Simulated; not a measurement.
We consider chalcopyrite CdSiAs₂ (structure not from a measured cell), described by HSE06+SOC (PAW).

Numerical settings: plane-wave cutoff 460 eV, 6×6×6 k mesh, Fermi–Dirac smearing 0.01 eV, PAW data made under PBE.

Cell (relaxed with PBEsol):

CdAs2Si is taken in the tetragonal space group I-42d (No. 122), the chalcopyrite structure, Pearson symbol tI16. Cell: a = b = 5.876 Å, c = 10.959 Å, α = β = γ = 90.00°. Cd on 4a has 4 As at 2.624 Å (tetrahedral). Si on 4b sees 4 As at 2.366 Å (tetrahedral). As on 8d has 2 Si at 2.366 Å and 2 Cd at 2.624 Å (tetrahedral). (Neighbours: up to the widest gap in distance over summed covalent radii, below 1.35, at either atom; cation-cation and far metal-metal contacts left out.)
(The calculation used a cell of 8 atoms; values per cell refer to that cell.)

Task: Predict the band gap.

Result: 
band gap: 1.44 eV

Measured, for comparison: band gap 1.55 eV (temperature not stated, not corrected to a static lattice, direct, our sources range from 1.55 to 1.60; as tabulated in Rashkeev et al. (1999), arXiv:cond-mat/9809378).

Note: cell and atoms aren't relaxed at this level (largest force component 0.20 eV/Å, pressure 0.9 GPa).

The computed numbers hold no vibrational or temperature effects.
